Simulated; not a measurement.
# CH2N (quartet): correlated methods under varied settings at angle C2–N1–H3 = 110.2°

Aim: run CH2N (quartet) at one geometry under a spread of methods and options, and see what each costs and gives.

Computed with an electronic-structure code, Gaussian basis. Level: the settings change from run to run.

13 further runs of the same task are left out: 1 for a mislabelled method, 11 that didn't finish, 1 set aside as unsound or not needed.

### 1 The system

The geometry derives from a PBE0/def2-TZVP stationary point (not a proven minimum). One angle is set to the value named; bond lengths are kept.

4 atoms, charge 0, spin multiplicity 4.

Atoms are counted from 1 here; the program's logs count them from 0.

Bond lengths: N1–C2 1.434 Å, N1–H3 1.028 Å, C2–H4 1.090 Å. Angles: C2–N1–H3 110.2°, N1–C2–H4 121.0°.

### 2 CCSD(T) on UHF/6-31G

The input, in.yaml:

```yaml
crystal:
  periodic: [false, false, false]
  atoms:
    - {symbol: N, position_ang: [-0.030066, -0.130755, 0.661245]}
    - {symbol: C, position_ang: [0.116167, 0.102607, -0.745850]}
    - {symbol: H, position_ang: [-0.282647, 0.742725, 1.141042]}
    - {symbol: H, position_ang: [-0.683794, -0.148383, -1.442336]}
basis:
  gaussian: {orbitals: 6-31G}
magnetization: {spin_polarized: true, initial_magnetization: 3}
correlation: {method: ccsd_t, electrons: outside_noble_gas}
```

Started as:

```
$ dft run in.yaml --threads 1 --pin off --events-out ev --progress --plain --max-ram 2393MiB
```

Output (excerpt; [...] marks lines left out):

```text
Functional definition: HF
  name "HF"
  cite "Fock, Z. Phys. 61, 126 (1930) doi:10.1007/BF01340294"
  parent pbe
[...]
323 factors; integrals over basis functions are off by at most 2.7e-4 eV
[...]
mean field -2537.94804879 eV, -93.2678705102 hartree, gradient 1.6e-6 eV, S^2 3.760869; 4 other end points of the search recorded, 0 dependent functions left out
determinant -2537.94804879 eV, -93.2678705102 hartree, with singles and doubles -2542.12403779 eV, -93.4213352751 hartree
determinant -2536.49549053 eV, -93.2144899787 hartree, with singles and doubles -2540.73734966 eV, -93.3703754264 hartree
2 core orbitals not correlated: weight in the atoms' cores, before any rotation towards them, 1.000 or more for the frozen orbitals, at most 0.000 for the correlated occupied ones
reference -2537.94804879 eV, -93.2678705102 hartree; 7, 4 occupied and 13, 16 virtual orbitals, 323 factors
second order -3.51811064 eV of doubles, -0.00000000 eV of singles
cycle   1  -4.17596100 eV  change    2.8e-5 eV  update   1.6e-3
[...]
cycle   9  -4.17667778 eV  change   -4.2e-6 eV  update   3.0e-6
perturbative correction -0.06936232 eV, -0.0025490184 hartree
Total energy: -2542.19408890 eV, -93.4239096061 hartree
```

Run time: 0.39 s. Hardware: 1 thread of Arm Neoverse V1, shared host.

From the report: ⟨S²⟩ of the determinant 3.761 (pure quartet: 3.75); correlation -4.2460 eV; T1 0.017; largest double amplitude 0.03.

### 3 BCCD on UHF/cc-pVDZ

in.yaml: that of step 2 with these lines changed.

```diff
@@ -8,4 +8,4 @@
 basis:
-  gaussian: {orbitals: 6-31G}
+  gaussian: {orbitals: cc-pVDZ}
 magnetization: {spin_polarized: true, initial_magnetization: 3}
-correlation: {method: ccsd_t, electrons: outside_noble_gas}
+correlation: {method: bccd, electrons: all}
```

Same command.

Output (excerpt; [...] marks lines left out):

```text
Functional definition: HF
  name "HF"
  cite "Fock, Z. Phys. 61, 126 (1930) doi:10.1007/BF01340294"
  parent pbe
[...]
359 factors; integrals over basis functions are off by at most 1.0e-3 eV
[...]
mean field -2539.32434385 eV, -93.3184484206 hartree, gradient 2.4e-6 eV, S^2 3.762901; 3 other end points of the search recorded, 0 dependent functions left out
determinant -2539.32434385 eV, -93.3184484206 hartree, with singles and doubles -2546.15086747 eV, -93.5693185365 hartree
determinant -2537.69238060 eV, -93.2584748773 hartree, with singles and doubles -2544.63100716 eV, -93.5134647005 hartree
reference -2539.32434385 eV, -93.3184484206 hartree; 9, 6 occupied and 29, 32 virtual orbitals, 359 factors
second order -5.98378407 eV of doubles, -0.00000000 eV of singles
cycle   1  -6.81817426 eV  change    8.3e-3 eV  update   5.7e-3
[...]
cycle  10  -6.81772445 eV  change    3.8e-6 eV  update   1.7e-5
Total energy: -2546.14206830 eV, -93.5689951729 hartree
```

Run time: 1.6 s. Hardware: 1 thread of Arm Neoverse V1, shared host.

From the report: ⟨S²⟩ of the determinant 3.763 (pure quartet: 3.75); correlation -6.8177 eV; largest double amplitude 0.02.

### 4 HF/cc-pVDZ

in.yaml: that of step 3 with these lines changed.

```diff
@@ -9,3 +9,4 @@
   gaussian: {orbitals: cc-pVDZ}
-magnetization: {spin_polarized: true, initial_magnetization: 3}
-correlation: {method: bccd, electrons: all}
+magnetization: {spin_polarized: false, initial_magnetization: 3}
+hamiltonian: {xc: hf}
+output: {forces: true, orbitals: {seedname: orbitals}}
```

The command is unchanged.

Output (excerpt; [...] marks lines left out):

```text
Functional definition: HF
  name "HF"
  cite "Fock, Z. Phys. 61, 126 (1930) doi:10.1007/BF01340294"
  parent pbe
[...]
359 factors; integrals over basis functions are off by at most 1.0e-3 eV
[...]
mean field -2539.13845248 eV, -93.3116170388 hartree, gradient 1.8e-5 eV, S^2 3.750000; 0 other end points of the search recorded, 0 dependent functions left out
[...]
reference -2539.13845248 eV, -93.3116170388 hartree; 9, 6 occupied and 29, 32 virtual orbitals, 359 factors
Total energy: -2539.13845248 eV, -93.3116170388 hartree
Atom 0 at    -0.030066    -0.130755     0.661245 Å, force    -0.082053     0.259858     0.624681 eV/Å
Atom 1 at     0.116167     0.102607    -0.745850 Å, force    -0.045583     0.039959    -0.354992 eV/Å
Atom 2 at    -0.282647     0.742725     1.141042 Å, force     0.075240    -0.368139    -0.334970 eV/Å
Atom 3 at    -0.683794    -0.148383    -1.442336 Å, force     0.052395     0.068323     0.065280 eV/Å
Dipole moment:    -0.132084     0.275933    -0.052883 e Å
```

It took 0.24 s on 1 thread of Arm Neoverse V1, shared host.

### 5 BCCD on ROHF/def2-SVP

in.yaml: that of step 4 with these lines changed.

```diff
@@ -8,5 +8,5 @@
 basis:
-  gaussian: {orbitals: cc-pVDZ}
+  gaussian: {orbitals: def2-SVP}
 magnetization: {spin_polarized: false, initial_magnetization: 3}
-hamiltonian: {xc: hf}
-output: {forces: true, orbitals: {seedname: orbitals}}
+correlation: {method: bccd, electrons: outside_noble_gas}
+output: {forces: true}
```

The command is unchanged.

Output (excerpt; [...] marks lines left out):

```text
Functional definition: HF
  name "HF"
  cite "Fock, Z. Phys. 61, 126 (1930) doi:10.1007/BF01340294"
  parent pbe
[...]
398 factors; integrals over basis functions are off by at most 1.0e-3 eV
[...]
mean field -2536.90674922 eV, -93.2296034568 hartree, gradient 1.1e-6 eV, S^2 3.750000; 3 other end points of the search recorded, 0 dependent functions left out
[...]
determinant -2536.90674922 eV, -93.2296034568 hartree, with singles and doubles -2543.75167542 eV, -93.4811498550 hartree
determinant -2535.31986405 eV, -93.1712865024 hartree, with singles and doubles -2542.28710246 eV, -93.4273277913 hartree
2 core orbitals not correlated: weight in the atoms' cores, before any rotation towards them, 1.000 or more for the frozen orbitals, at most 0.000 for the correlated occupied ones
reference -2536.90674922 eV, -93.2296034568 hartree; 7, 4 occupied and 29, 32 virtual orbitals, 398 factors
second order -5.91219269 eV of doubles, -0.12284530 eV of singles
cycle   1  -6.83923844 eV  change    5.7e-3 eV  update   6.2e-3
[...]
cycle  14  -6.83739800 eV  change   -5.9e-8 eV  update   5.6e-7
[...]
Total energy: -2543.74414722 eV, -93.4808731988 hartree
Atom 0 at    -0.030066    -0.130755     0.661245 Å, force     0.029811    -0.286095     0.329662 eV/Å
Atom 1 at     0.116167     0.102607    -0.745850 Å, force     0.267786     0.154992    -0.175383 eV/Å
Atom 2 at    -0.282647     0.742725     1.141042 Å, force    -0.060272     0.192123     0.045629 eV/Å
Atom 3 at    -0.683794    -0.148383    -1.442336 Å, force    -0.237325    -0.061020    -0.199908 eV/Å
Dipole moment:    -0.141337     0.258598    -0.007461 e Å
```

It took 3 s on 1 thread of Arm Neoverse V1, shared host.

From the report: correlation -6.8374 eV; largest double amplitude 0.03.

### 6 BCCD/STO-3G

in.yaml: that of step 5 with these lines changed.

```diff
@@ -8,5 +8,7 @@
 basis:
-  gaussian: {orbitals: def2-SVP}
+  gaussian: {orbitals: STO-3G}
 magnetization: {spin_polarized: false, initial_magnetization: 3}
-correlation: {method: bccd, electrons: outside_noble_gas}
+hamiltonian: {xc: {name: r2SCAN}}
+correlation: {method: bccd, electrons: valence}
+accuracy: high
 output: {forces: true}
```

Same command.

Output (excerpt; [...] marks lines left out):

```text
Functional definition: r2SCAN
  name "r2SCAN"
  cite "Furness, Kaplan, Ning, Perdew & Sun, J. Phys. Chem. Lett. 11, 8208 (2020) doi:10.1021/acs.jpclett.0c02405"
  cite "Furness, Kaplan, Ning, Perdew & Sun, J. Phys. Chem. Lett. 11, 9248 (2020) doi:10.1021/acs.jpclett.0c03077"
  parent r2scan
[...]
188 factors; integrals over basis functions are off by at most 1.5e-8 eV
[...]
mean field -2518.77325203 eV, -92.5632097263 hartree, gradient 4.7e-8 eV, S^2 3.750000; 0 other end points of the search recorded, 0 dependent functions left out
2 core orbitals not correlated: weight in the atoms' cores, before any rotation towards them, 1.000 or more for the frozen orbitals, at most 0.000 for the correlated occupied ones
reference -2506.64201686 eV, -92.1173950567 hartree; 7, 4 occupied and 3, 6 virtual orbitals, 188 factors
second order -1.49704943 eV of doubles, -0.14801573 eV of singles
cycle   1  -2.03183494 eV  change   -3.9e-1 eV  update   5.0e-2
[...]
cycle  27  -2.26526866 eV  change   2.1e-10 eV  update  9.0e-10
[...]
Total energy: -2508.90728553 eV, -92.2006421446 hartree
Atom 0 at    -0.030066    -0.130755     0.661245 Å, force     0.341561    -3.616145     2.392419 eV/Å
Atom 1 at     0.116167     0.102607    -0.745850 Å, force     1.304168     1.159033    -2.895289 eV/Å
Atom 2 at    -0.282647     0.742725     1.141042 Å, force    -0.762200     2.719567     1.021851 eV/Å
Atom 3 at    -0.683794    -0.148383    -1.442336 Å, force    -0.883529    -0.262454    -0.518980 eV/Å
Dipole moment:    -0.064080     0.254981    -0.063098 e Å
```

Wall time 4.8 s (1 thread of Arm Neoverse V1, shared host).

From the report: correlation -2.2653 eV; largest double amplitude 0.04.

### 7 All runs side by side

Where basis and cores are those of an earlier UCCSDT(Q)/cc-pVDZ run (-2546.2369 eV), and the state is the same kind, the miss against it is given.

| level | correlated | functions | energy (eV) | from UCCSDT(Q) (meV) | time |
| --- | --- | --- | --- | --- | --- |
| CCSD(T) on UHF/6-31G | outside noble gas | 22 | -2542.1941 |  | 0.39 s |
| BCCD on UHF/cc-pVDZ | all | 38 | -2546.1421 |  | 1.6 s |
| HF/cc-pVDZ |  | 38 | -2539.1385 | 7098.5 | 0.24 s |
| BCCD on ROHF/def2-SVP | outside noble gas | 38 | -2543.7441 |  | 3 s |
| BCCD/STO-3G (on r2SCAN orbitals) | valence | 12 | -2508.9073 |  | 4.8 s |

### 8 Summary of results

| quantity | value |
| --- | --- |
| runs | 5 |
| quickest | HF/cc-pVDZ, 0.24 s |
| slowest | BCCD/STO-3G (on r2SCAN orbitals), 4.8 s |

**Reading.** Total energies in different bases, with other cores or another treatment of relativity can't be set against each other. BCCD/STO-3G (on r2SCAN orbitals) took 20 times as long as HF/cc-pVDZ; the jobs differ in more than the method. Hartree-Fock, CASSCF and CASCI lack dynamic correlation by design.
